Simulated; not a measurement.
### Question
CuI (zinc blende, space group No. 216) is relaxed with the unnamed program at the r²SCAN level (PAW). What lattice parameters of the conventional cell result?

### Answer
a = 6.021 Å.

### Question
Is it a metal or does it have a gap at this level?

### Answer
A gap of 1.67 eV, direct.

Measured, for comparison: gap (eV) 3.12 [temperature not stated; as given in arXiv:2211.14644] against 1.67 (1.52 with spin–orbit coupling); HSE06 2.66; a (Å) 6.053 [temperature not stated; as given in arXiv:2305.18931] against 6.021. The calculation is for a static lattice.

Space group F-43m (zinc blende). The r²SCAN relaxation kept the symmetry of its start. No spin polarisation was allowed. Spin–orbit coupling is left out wherever it is not named.

Potentials: the earlier of the program's two PAW sets. The files were generated under PBE; for other functionals the program regenerates the frozen cores, and for LDA and PBEsol the local potential too.
